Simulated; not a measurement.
# SiH2 (triplet): inputs that go wrong at distance Si1–H2 = 1.605 Å

3 inputs are run for SiH2 (triplet) as typed; the log has to tell whether the result can be used and what must change.

The runs use an electronic-structure code, Gaussian basis; the settings change from run to run.

17 further runs of the same task are left out: 14 that didn't finish, 3 set aside as unsound or not needed.

## 1. The geometry

The geometry derives from a PBE0/def2-TZVP stationary point (not a proven minimum). One bond is set to the value named and the two fragments are kept rigid.

3 atoms, charge 0, spin multiplicity 3.

Atoms are counted from 1 here; the program's logs count them from 0.

Bond lengths: Si1–H2 1.605 Å, Si1–H3 1.486 Å. Angles: H2–Si1–H3 118.7°.

## 2. Input 1

in.yaml reads:

```yaml
crystal:
  periodic: [false, false, false]
  atoms:
    - {symbol: Si, position_ang: [0.000000, -0.052771, 0.003427]}
    - {symbol: H, position_ang: [0.000000, 0.765540, -1.377294]}
    - {symbol: H, position_ang: [0.000000, 0.704881, 1.281801]}
basis:
  gaussian: {orbitals: cc-pVDZ}
magnetization: {spin_polarized: false, initial_magnetization: 2}
correlation: {active_space: {ras: {orbitals: [2, 2, 19], electrons: 3, max_holes: 2, max_particles: 2}, fixed_orbitals: true}}
```

On the command line:

```bash
dft run in.yaml --threads 1 --pin off --events-out ev --progress --plain --max-ram 2393MiB
```

The program printed:

```text
Functional definition: HF
  name "HF"
  cite "Fock, Z. Phys. 61, 126 (1930) doi:10.1007/BF01340294"
  parent pbe
  exchange = exact_x
  correlation = 0
272 factors; integrals over basis functions are off by at most 1.2e-3 eV
mean field evaluation 1: about -7890.7739 eV, gradient 7.3e0 eV
mean field evaluation 2: about -7890.7748 eV, gradient 7.3e0 eV
mean field evaluation 4: about -7891.4380 eV, gradient 6.0e-1 eV
mean field evaluation 8: about -7891.4438 eV, gradient 4.4e-4 eV
mean field -7891.44376216 eV, -290.0052092468 hartree, gradient 2.5e-6 eV, S^2 2.000000; 0 other end points of the search recorded, 0 dependent functions left out
reference -7891.44376216 eV, -290.0052092468 hartree; 9, 7 occupied and 19, 21 virtual orbitals, 272 factors
Error: 3 electrons in 23 orbitals form no window around the highest filled level of the reference
```

It took 0.12 s on 1 thread of Arm Neoverse V2, shared host.

**Diagnosis.** The run stopped with an error. The electron count of the restricted space is wrong. Cure: count the correlated electrons again.

## 3. Input 2

in.yaml reads:

```yaml
crystal:
  periodic: [false, false, false]
  atoms:
    - {symbol: Si, position_ang: [0.000000, -0.052771, 0.003427]}
    - {symbol: H, position_ang: [0.000000, 0.765540, -1.377294]}
    - {symbol: H, position_ang: [0.000000, 0.704881, 1.281801]}
basis:
  gaussian: {orbitals: "6-31++G**"}
magnetization: {spin_polarized: false, initial_magnetization: 2}
correlation: {method: fic_mrcisd_q, electrons: all, active_space: {window: {electrons: 4, orbitals: 4}, states: [{multiplicity: 3, weights: [1, 1, 1, 1, 1, 1, 1, 1, 1, 1, 1, 1, 1, 1, 1, 1, 1, 1, 1, 1, 1, 1, 1, 1, 1, 1, 1, 1, 1, 1]}]}}
```

The command is unchanged.

The program printed:

```text
Functional definition: HF
  name "HF"
  cite "Fock, Z. Phys. 61, 126 (1930) doi:10.1007/BF01340294"
  parent pbe
  exchange = exact_x
  correlation = 0
539 factors; integrals over basis functions are off by at most 2.2e-7 eV
mean field evaluation 1: about -7890.2740 eV, gradient 7.4e0 eV
mean field evaluation 2: about -7890.2767 eV, gradient 7.4e0 eV
mean field evaluation 4: about -7891.0071 eV, gradient 6.7e-1 eV
mean field evaluation 8: about -7891.0132 eV, gradient 7.9e-4 eV
mean field -7891.01317768 eV, -289.9893855588 hartree, gradient 3.7e-6 eV, S^2 2.000000; 0 other end points of the search recorded, 0 dependent functions left out
reference -7891.01317768 eV, -289.9893855588 hartree; 9, 7 occupied and 26, 28 virtual orbitals, 539 factors
Error: 30 states are sought, and the space of determinants holds 15 states of this symmetry and spin
```

Wall time 0.21 s (1 thread of Arm Neoverse V2, shared host).

**Diagnosis.** The run stopped with an error. The list of states asked for (weights, spin or count) can't be met. Cure: mend what the message names.

## 4. Input 3

in.yaml reads:

```yaml
crystal:
  periodic: [false, false, false]
  atoms:
    - {symbol: Si, position_ang: [0.000000, -0.052771, 0.003427]}
    - {symbol: H, position_ang: [0.000000, 0.765540, -1.377294]}
    - {symbol: H, position_ang: [0.000000, 0.704881, 1.281801]}
basis:
  gaussian: {orbitals: 6-31G}
magnetization: {spin_polarized: false, initial_magnetization: 3}
hamiltonian: {xc: {name: PBE0}}
correlation: {method: bccd, electrons: outside_noble_gas, diis_vectors: 1}
```

The command is unchanged.

The program printed:

```text
Error: a molecule whose nuclei and cores have a total charge of 16 cannot have a net charge of 0 together with 3 unpaired electrons
```

Run time: 0.03 s. Hardware: 1 thread of Arm Neoverse V2, shared host.

**Diagnosis.** The run was refused. The number of unpaired electrons doesn't fit the electron count. To mend it, make charge and initial_magnetization agree.

## 5. Summary

| input | level | ended | cause | time |
| --- | --- | --- | --- | --- |
| 1 | CISD/cc-pVDZ | stopped by an error | the electron count of the restricted space is wrong | 0.12 s |
| 2 | MRCISD+Q(4,4)/6-31++G** | stopped by an error | the list of states asked for (weights, spin or count) can't be met | 0.21 s |
| 3 | BCCD/6-31G | refused | the number of unpaired electrons doesn't fit the electron count | 0.03 s |

2 stopped by an error, 1 refused.
